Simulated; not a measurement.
# SiNO (doublet): correlated methods under varied settings at a displaced geometry (v1)

What do other methods and options give for SiNO (doublet) at this geometry, and how long do they take?

Method: the settings change from run to run; program: unnamed code, Gaussian basis.

17 further runs of the same task are left out: 2 for a known fault of the program, 8 that didn't finish, 7 set aside as unsound or not needed.

## (1) What is computed

The geometry is a PBE0/def2-TZVP stationary point (not a proven minimum) with its atoms shifted at random (size 0.040 Å).

3 atoms, charge 0, spin multiplicity 2.

Atoms are counted from 1 here; the program's logs count them from 0.

Bond lengths: N1–Si2 1.651 Å, Si2–O3 1.554 Å. Angles: N1–Si2–O3 176.7°.

Geometry (Å):

```xyz
3

N    -0.0154   -0.0090    1.6179
Si   -0.0163   -0.0252   -0.0330
O     0.0317    0.0342   -1.5849
```

## (2) MP2 on ROHF/cc-pVDZ

The input, in.yaml:

```yaml
crystal:
  periodic: [false, false, false]
  atoms:
    - {symbol: N, position_ang: [-0.015433, -0.009008, 1.617940]}
    - {symbol: Si, position_ang: [-0.016266, -0.025151, -0.033013]}
    - {symbol: O, position_ang: [0.031698, 0.034159, -1.584927]}
basis:
  gaussian: {orbitals: cc-pVDZ, point_charges: [{charge: -1.00, position_ang: [4.093, 0.592, 0.972]}]}
magnetization: {spin_polarized: false, initial_magnetization: 1}
hamiltonian: {pseudopotentials: {relativity: none}}
correlation: {method: mp2, electrons: all}
```

On the command line:

```sh
> dft run in.yaml --threads 1 --pin off --events-out ev --progress --plain --max-ram 2393MiB
```

The program printed:

```text
Functional definition: HF
  name "HF"
  cite "Fock, Z. Phys. 61, 126 (1930) doi:10.1007/BF01340294"
  parent pbe
  exchange = exact_x
  correlation = 0
450 factors; integrals over basis functions are off by at most 6.2e-4 eV
mean field evaluation 1: about -11373.9569 eV, gradient 4.2e1 eV
mean field evaluation 2: about -11374.0054 eV, gradient 4.2e1 eV
mean field evaluation 4: about -11377.8636 eV, gradient 3.7e0 eV
mean field evaluation 8: about -11377.9357 eV, gradient 5.3e-1 eV
mean field evaluation 16: about -11377.9401 eV, gradient 1.2e-6 eV
mean field evaluation 32: about -11377.9337 eV, gradient 7.4e-1 eV
mean field evaluation 64: about -11368.5444 eV, gradient 4.7e1 eV
mean field evaluation 96: about -11377.9400 eV, gradient 8.9e-3 eV
mean field -11377.94008001 eV, -418.1315856956 hartree, gradient 4.4e-6 eV, S^2 0.750000; 7 other end points of the search recorded, 0 dependent functions left out
mean field evaluation 128: about -11378.0275 eV, gradient 5.0e-1 eV
mean field evaluation 160: about -11377.6624 eV, gradient 2.6e0 eV
mean field evaluation 192: about -11377.9479 eV, gradient 2.6e-2 eV
reference -11377.94008001 eV, -418.1315856956 hartree; 15, 14 occupied and 31, 32 virtual orbitals, 450 factors
second order -11.61319510 eV of doubles, -0.05748888 eV of singles
Total energy: -11389.61076399 eV, -418.5604754212 hartree
```

It took 0.93 s on 1 thread of AMD EPYC 9R45, shared host.

## (3) NEVPT2(3,4)/cc-pVDZ

The input, in.yaml:

```yaml
crystal:
  periodic: [false, false, false]
  atoms:
    - {symbol: N, position_ang: [-0.015433, -0.009008, 1.617940]}
    - {symbol: Si, position_ang: [-0.016266, -0.025151, -0.033013]}
    - {symbol: O, position_ang: [0.031698, 0.034159, -1.584927]}
basis:
  gaussian: {orbitals: cc-pVDZ}
magnetization: {spin_polarized: false, initial_magnetization: 1}
correlation: {method: sc_nevpt2, electrons: outside_noble_gas, active_space: {window: {electrons: 3, orbitals: 4}}}
scf: {lower_state_search: off}
```

The command is unchanged.

The program printed, shortened:

```text
Functional definition: HF
  name "HF"
  cite "Fock, Z. Phys. 61, 126 (1930) doi:10.1007/BF01340294"
  parent pbe
[...]
450 factors; integrals over basis functions are off by at most 6.2e-4 eV
[...]
mean field -11377.59061528 eV, -418.1187431037 hartree, gradient 4.7e-6 eV, S^2 0.750000; 0 other end points of the search recorded, 0 dependent functions left out
reference -11377.59061528 eV, -418.1187431037 hartree; 15, 14 occupied and 31, 32 virtual orbitals, 450 factors
state -11378.61911762 eV, -418.1565398676 hartree
state -11378.61911762 eV, -418.1565398676 hartree; corrected -11388.74709070 eV, -418.5287360130 hartree
Total energy: -11388.74709070 eV, -418.5287360130 hartree
Checks for a lower state left out: stability, starts, cluster_reference, orbital_swaps, neighbouring_geometries, increment
```

Run time: 0.69 s. Hardware: 1 thread of AMD EPYC 9R45, shared host.

From the report: 12 determinants; active occupations 1.94, 0.99, 0.06, 0.01.

## (4) MP2 on UHF/cc-pVDZ

The input, in.yaml:

```yaml
crystal:
  periodic: [false, false, false]
  atoms:
    - {symbol: N, position_ang: [-0.015433, -0.009008, 1.617940]}
    - {symbol: Si, position_ang: [-0.016266, -0.025151, -0.033013]}
    - {symbol: O, position_ang: [0.031698, 0.034159, -1.584927]}
basis:
  gaussian: {orbitals: cc-pVDZ}
magnetization: {spin_polarized: true, initial_magnetization: 1}
correlation: {method: mp2, electrons: outside_noble_gas}
accuracy: high
```

Launched as before.

The program printed, shortened:

```text
Functional definition: HF
  name "HF"
  cite "Fock, Z. Phys. 61, 126 (1930) doi:10.1007/BF01340294"
  parent pbe
[...]
898 factors; integrals over basis functions are off by at most 3.3e-9 eV
[...]
mean field -11377.69465560 eV, -418.1225665150 hartree, gradient 9.5e-9 eV, S^2 0.790605; 11 other end points of the search recorded, 0 dependent functions left out
7 core orbitals not correlated: weight in the atoms' cores, before any rotation towards them, 1.000 or more for the frozen orbitals, at most 0.000 for the correlated occupied ones
reference -11377.69465560 eV, -418.1225665150 hartree; 8, 7 occupied and 31, 32 virtual orbitals, 898 factors
second order -11.30666996 eV of doubles, -0.00000000 eV of singles
Total energy: -11389.00132556 eV, -418.5380789720 hartree
```

It took 2 s on 1 thread of AMD EPYC 9R45, shared host.

From the report: ⟨S²⟩ of the determinant 0.791 (pure doublet: 0.75).

## (5) HF/6-31G*

in.yaml, as its differences from that of step 4:

```diff
@@ -7,5 +7,6 @@
 basis:
-  gaussian: {orbitals: cc-pVDZ}
+  gaussian: {orbitals: "6-31G*"}
 magnetization: {spin_polarized: true, initial_magnetization: 1}
-correlation: {method: mp2, electrons: outside_noble_gas}
+hamiltonian: {xc: hf}
 accuracy: high
+output: {orbitals: {seedname: orbitals}}
```

Same command.

The program printed, shortened:

```text
Functional definition: HF
  name "HF"
  cite "Fock, Z. Phys. 61, 126 (1930) doi:10.1007/BF01340294"
  parent pbe
[...]
870 factors; integrals over basis functions are off by at most 4.0e-9 eV
[...]
mean field -11377.14362270 eV, -418.1023164294 hartree, gradient 1.4e-8 eV, S^2 0.790300; 4 other end points of the search recorded, 0 dependent functions left out
reference -11377.14362270 eV, -418.1023164294 hartree; 15, 14 occupied and 34, 35 virtual orbitals, 870 factors
Total energy: -11377.14362270 eV, -418.1023164294 hartree
```

Run time: 2 s. Hardware: 1 thread of AMD EPYC 9R45, shared host.

From the report: ⟨S²⟩ of the determinant 0.790 (pure doublet: 0.75).

## (6) HF/STO-3G

in.yaml, as its differences from that of step 5:

```diff
@@ -7,6 +7,5 @@
 basis:
-  gaussian: {orbitals: "6-31G*"}
-magnetization: {spin_polarized: true, initial_magnetization: 1}
+  gaussian: {orbitals: STO-3G}
+magnetization: {spin_polarized: false, initial_magnetization: 1}
 hamiltonian: {xc: hf}
-accuracy: high
 output: {orbitals: {seedname: orbitals}}
```

The command is unchanged.

The program printed, shortened:

```text
Functional definition: HF
  name "HF"
  cite "Fock, Z. Phys. 61, 126 (1930) doi:10.1007/BF01340294"
  parent pbe
[...]
230 factors; integrals over basis functions are off by at most 3.3e-5 eV
[...]
mean field -11237.85798724 eV, -412.9836637375 hartree, gradient 8.8e-7 eV, S^2 0.750000; 5 other end points of the search recorded, 0 dependent functions left out
reference -11237.85798724 eV, -412.9836637375 hartree; 15, 14 occupied and 4, 5 virtual orbitals, 230 factors
Total energy: -11237.85798724 eV, -412.9836637375 hartree
```

Run time: 0.24 s. Hardware: 1 thread of AMD EPYC 9R45, shared host.

## (7) CCSD on ROHF/def2-SVP

in.yaml, as its differences from that of step 6:

```diff
@@ -7,5 +7,5 @@
 basis:
-  gaussian: {orbitals: STO-3G}
+  gaussian: {orbitals: def2-SVP, fitting: {mean_field: def2-universal-jkfit}}
 magnetization: {spin_polarized: false, initial_magnetization: 1}
-hamiltonian: {xc: hf}
-output: {orbitals: {seedname: orbitals}}
+correlation: {method: ccsd, electrons: outside_noble_gas, diis_vectors: 12}
+scf: {lower_state_search: light}
```

Same command.

The program printed, shortened:

```text
Functional definition: HF
  name "HF"
  cite "Fock, Z. Phys. 61, 126 (1930) doi:10.1007/BF01340294"
  parent pbe
[...]
282 factors; integrals over basis functions are off by at most 9.6e-2 eV
[...]
mean field -11371.94564467 eV, -417.9112942599 hartree, gradient 1.3e-11 eV, S^2 0.750000; 11 other end points of the search recorded, 0 dependent functions left out
[...]
determinant -11371.94564467 eV, -417.9112942599 hartree, with singles and doubles -11383.54327391 eV, -418.3374992735 hartree
determinant -11371.94551663 eV, -417.9112895545 hartree, with singles and doubles -11383.54335103 eV, -418.3375021075 hartree
determinant -11370.03737270 eV, -417.8411665585 hartree, with singles and doubles -11381.82843271 eV, -418.2744800218 hartree
determinant -11371.94564467 eV, -417.9112942599 hartree, with singles and doubles -11383.55400367 eV, -418.3378935847 hartree
determinant -11371.94551663 eV, -417.9112895545 hartree, with singles and doubles -11383.55407152 eV, -418.3378960783 hartree
7 core orbitals not correlated: weight in the atoms' cores, before any rotation towards them, 1.000 or more for the frozen orbitals, at most 0.000 for the correlated occupied ones
reference -11371.94564467 eV, -417.9112942599 hartree; 8, 7 occupied and 31, 32 virtual orbitals, 282 factors
second order -11.31020682 eV of doubles, -0.05434709 eV of singles
cycle   1  -11.60836071 eV  change   -1.7e-6 eV  update   3.4e-6
Total energy: -11383.55400538 eV, -418.3378936476 hartree
```

Run time: 3.3 s. Hardware: 1 thread of AMD EPYC 9R45, shared host.

From the report: correlation -11.6084 eV; T1 0.038; largest double amplitude 0.07.

## (8) MRCISD+Q(relaxed)(5,3)/6-31G

The input, in.yaml:

```yaml
crystal:
  periodic: [false, false, false]
  atoms:
    - {symbol: N, position_ang: [-0.015433, -0.009008, 1.617940]}
    - {symbol: Si, position_ang: [-0.016266, -0.025151, -0.033013]}
    - {symbol: O, position_ang: [0.031698, 0.034159, -1.584927]}
basis:
  gaussian: {orbitals: 6-31G}
magnetization: {spin_polarized: false, initial_magnetization: 1}
correlation: {method: fic_mrcisd_q_relaxed, electrons: outside_noble_gas, active_space: {window: {electrons: 5, orbitals: 3}, states: [{multiplicity: 2, weights: [1, 1, 1]}]}}
```

Launched as before.

The program printed, shortened:

```text
Functional definition: HF
  name "HF"
  cite "Fock, Z. Phys. 61, 126 (1930) doi:10.1007/BF01340294"
  parent pbe
[...]
611 factors; integrals over basis functions are off by at most 4.6e-8 eV
[...]
mean field -11373.79606475 eV, -417.9792959436 hartree, gradient 8.5e-6 eV, S^2 0.750000; 9 other end points of the search recorded, 0 dependent functions left out
reference -11373.79606475 eV, -417.9792959436 hartree; 15, 14 occupied and 16, 17 virtual orbitals, 611 factors
state -11373.70715350 eV, -417.9760285153 hartree
state -11373.70660291 eV, -417.9760082818 hartree
state -11371.55861440 eV, -417.8970711601 hartree
contracted CI cycle   1: correlation 0.00000000 eV, 0.0000000000 hartree, residual 2.38e1 eV
contracted CI cycle   2: correlation -6.73510465 eV, -0.2475105306 hartree, residual 4.95e0 eV
[...]
contracted CI cycle   5: correlation -7.51976496 eV, -0.2763462650 hartree, residual 3.73e-1 eV
contracted CI cycle   6: correlation -7.52244496 eV, -0.2764447534 hartree, residual 1.43e-1 eV
contracted CI cycle   7: correlation -7.52294784 eV, -0.2764632339 hartree, residual 5.97e-2 eV
contracted CI cycle   8: correlation -7.52303194 eV, -0.2764663245 hartree, residual 2.26e-2 eV
contracted CI cycle   9: correlation -7.52304319 eV, -0.2764667379 hartree, residual 8.78e-3 eV
contracted CI cycle  10: correlation -7.52304506 eV, -0.2764668065 hartree, residual 4.47e-3 eV
contracted CI cycle  11: correlation -7.52304550 eV, -0.2764668227 hartree, residual 2.27e-3 eV
contracted CI cycle  12: correlation -7.52304561 eV, -0.2764668270 hartree, residual 7.98e-4 eV
contracted CI cycle  13: correlation -7.52304563 eV, -0.2764668275 hartree, residual 2.74e-4 eV
state -11371.55861440 eV, -417.8970711601 hartree; corrected -11380.17985310 eV, -418.2138958385 hartree
Total energy: -11381.40199692 eV, -418.2588087954 hartree
```

It took 1.8 s on 1 thread of AMD EPYC 9R45, shared host.


## (9) CISD/def2-SVP

The input, in.yaml:

```yaml
crystal:
  periodic: [false, false, false]
  atoms:
    - {symbol: N, position_ang: [-0.015433, -0.009008, 1.617940]}
    - {symbol: Si, position_ang: [-0.016266, -0.025151, -0.033013]}
    - {symbol: O, position_ang: [0.031698, 0.034159, -1.584927]}
basis:
  gaussian: {orbitals: def2-SVP}
magnetization: {spin_polarized: false, initial_magnetization: 1}
correlation: {active_space: {ras: {orbitals: [7, 1, 31], electrons: 15, max_holes: 2, max_particles: 2}, fixed_orbitals: true}}
output: {forces: true}
```

Same command.

The program printed, shortened:

```text
Functional definition: HF
  name "HF"
  cite "Fock, Z. Phys. 61, 126 (1930) doi:10.1007/BF01340294"
  parent pbe
[...]
434 factors; integrals over basis functions are off by at most 7.1e-4 eV
[...]
mean field -11371.94821217 eV, -417.9113886139 hartree, gradient 2.5e-10 eV, S^2 0.750000; 10 other end points of the search recorded, 0 dependent functions left out
reference -11371.94821217 eV, -417.9113886139 hartree; 15, 14 occupied and 31, 32 virtual orbitals, 434 factors
state -11382.27352221 eV, -418.2908367591 hartree
[...]
Total energy: -11382.27352221 eV, -418.2908367591 hartree
Atom 0 at    -0.015433    -0.009008     1.617940 Å, force    -0.041360    -0.068232    -0.558934 eV/Å
Atom 1 at    -0.016266    -0.025151    -0.033013 Å, force     0.160813     0.228677    -1.892127 eV/Å
Atom 2 at     0.031698     0.034159    -1.584927 Å, force    -0.119453    -0.160445     2.451061 eV/Å
Dipole moment:    -0.023719    -0.035607     0.070501 e Å
```

Wall time 8 s (1 thread of AMD EPYC 9R45, shared host).

From the report: 63,711 determinants.

## (10) CCSDT(Q) on UHF/6-31G

The input, in.yaml:

```yaml
crystal:
  periodic: [false, false, false]
  atoms:
    - {symbol: N, position_ang: [-0.015433, -0.009008, 1.617940]}
    - {symbol: Si, position_ang: [-0.016266, -0.025151, -0.033013]}
    - {symbol: O, position_ang: [0.031698, 0.034159, -1.584927]}
basis:
  gaussian: {orbitals: 6-31G}
magnetization: {spin_polarized: true, initial_magnetization: 1}
correlation: {method: ccsdt_q, electrons: outside_noble_gas}
output: {forces: true}
```

The command is unchanged.

The program printed, shortened:

```text
Functional definition: HF
  name "HF"
  cite "Fock, Z. Phys. 61, 126 (1930) doi:10.1007/BF01340294"
  parent pbe
[...]
611 factors; integrals over basis functions are off by at most 4.6e-8 eV
[...]
mean field -11373.93968683 eV, -417.9845739578 hartree, gradient 1.4e-8 eV, S^2 1.404225; 28 other end points of the search recorded, 0 dependent functions left out
determinant -11373.93968683 eV, -417.9845739578 hartree, with singles and doubles -11381.96494142 eV, -418.2794966243 hartree
determinant -11373.92122963 eV, -417.9838956683 hartree, with singles and doubles -11381.97182393 eV, -418.2797495518 hartree
determinant -11372.60704852 eV, -417.9356004030 hartree, with singles and doubles -11379.98303480 eV, -418.2066628993 hartree
determinant -11372.46961545 eV, -417.9305498310 hartree, with singles and doubles -11379.28315608 eV, -418.1809428307 hartree
[...]
7 core orbitals not correlated: weight in the atoms' cores, before any rotation towards them, 1.000 or more for the frozen orbitals, at most 0.000 for the correlated occupied ones
reference -11373.92122963 eV, -417.9838956683 hartree; 8, 7 occupied and 16, 17 virtual orbitals, 611 factors
second order -7.15677212 eV of doubles, -0.00000000 eV of singles
cycle   1  -6.88125757 eV  change    2.8e-1 eV  update   1.8e-1
[...]
cycle  28  -8.53536429 eV  change   -1.4e-6 eV  update   5.4e-7
perturbative correction -0.09990013 eV, -0.0036712620 hartree
[...]
Total energy: -11382.55649405 eV, -418.3012357823 hartree
Atom 0 at    -0.015433    -0.009008     1.617940 Å, force    -0.007248     0.016304     3.039843 eV/Å
Atom 1 at    -0.016266    -0.025151    -0.033013 Å, force    -0.096547    -0.141930     0.620822 eV/Å
Atom 2 at     0.031698     0.034159    -1.584927 Å, force     0.103795     0.125625    -3.660664 eV/Å
Dipole moment:    -0.021669    -0.032737     0.041402 e Å
```

Wall time 56 s (1 thread of AMD EPYC 9R45, shared host); peak memory 0.98 GiB.

From the report: ⟨S²⟩ of the determinant 1.320 (pure doublet: 0.75); correlation -8.6353 eV; T1 0.079; largest double amplitude 0.10. The determinant is far from a pure spin state, so its energy mixes those of several spin states (harmless only where they are near-degenerate, as at dissociation).

## (11) All runs side by side

| level | correlated | functions | energy (eV) | time |
| --- | --- | --- | --- | --- |
| MP2 on ROHF/cc-pVDZ (beside a point charge) | all | 46 | -11389.6108 | 0.93 s |
| NEVPT2(3,4)/cc-pVDZ | outside noble gas | 46 | -11388.7471 | 0.69 s |
| MP2 on UHF/cc-pVDZ | outside noble gas | 46 | -11389.0013 | 2 s |
| HF/6-31G* |  | 49 | -11377.1436 | 2 s |
| HF/STO-3G |  | 19 | -11237.8580 | 0.24 s |
| CCSD on ROHF/def2-SVP | outside noble gas | 46 | -11383.5540 | 3.3 s |
| MRCISD+Q(relaxed)(5,3)/6-31G (mean of several states) | outside noble gas | 31 | -11381.4020 | 1.8 s |
| CISD/def2-SVP | outside noble gas | 46 | -11382.2735 | 8 s |
| CCSDT(Q) on UHF/6-31G | outside noble gas | 31 | -11382.5565 | 56 s |

## (12) Outcome

| quantity | value |
| --- | --- |
| runs | 9 |
| quickest | HF/STO-3G, 0.24 s |
| slowest | CCSDT(Q) on UHF/6-31G, 56 s |

In words: Total energies in different bases, with other cores or another treatment of relativity can't be set against each other. CCSDT(Q) on UHF/6-31G took 234 times as long as HF/STO-3G; the jobs differ in more than the method.
